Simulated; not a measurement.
System: hcp Zr. Method: LDA (plane waves, PAW).

Settings: plane-wave cutoff 520 eV, 24×24×12 k mesh (along the axes of the cell as run), Fermi–Dirac smearing 0.038 eV (set by the program), scalar-relativistic PAW data made under PBE.

Computed at the level's own relaxed cell.

Elastic tensor (GPa, Voigt notation, ions relaxed):

```
  140.6    75.5    81.2     0.0     0.0     0.0
   75.5   140.6    81.2     0.0     0.0     0.0
   81.2    81.2   178.3     0.0     0.0     0.0
    0.0     0.0     0.0    17.0     0.0     0.0
    0.0     0.0     0.0     0.0    17.0     0.0
    0.0     0.0     0.0     0.0     0.0    32.5
```

### Question
Work out the Voigt, Reuss and Hill averages of the bulk and shear moduli, Young's modulus and Poisson's ratio from the printed constants.

### Answer
K_V = [C11 + C22 + C33 + 2(C12 + C13 + C23)]/9 = [459.5 + 2 × 237.9]/9 = 103.9 GPa. G_V = [459.5 − 237.9 + 3 × 66.5]/15 = 28.1 GPa. From the compliances S = C⁻¹, K_R = 102.2 and G_R = 24.5 GPa. Hill means: K = 103.1, G = 26.3 GPa. E = 9KG/(3K + G) = 73 GPa, ν = (3K − 2G)/(6K + 2G) = 0.38, K/G = 3.92.

Measured, for comparison: elastic constant C11 155 GPa, elastic constant C12 67.2 GPa, elastic constant C44 36.3 GPa, elastic constant C33 172 GPa, elastic constant C13 64.6 GPa (4 K, zero-point motion not removed; as tabulated in Clouet (2012), arXiv:1210.1082). Computed (rounded) less measured: elastic constant C11 -9 %, elastic constant C12 +12 %, elastic constant C44 -53 %, elastic constant C33 +3 %, elastic constant C13 +26 %.

Computed values are for the static lattice.
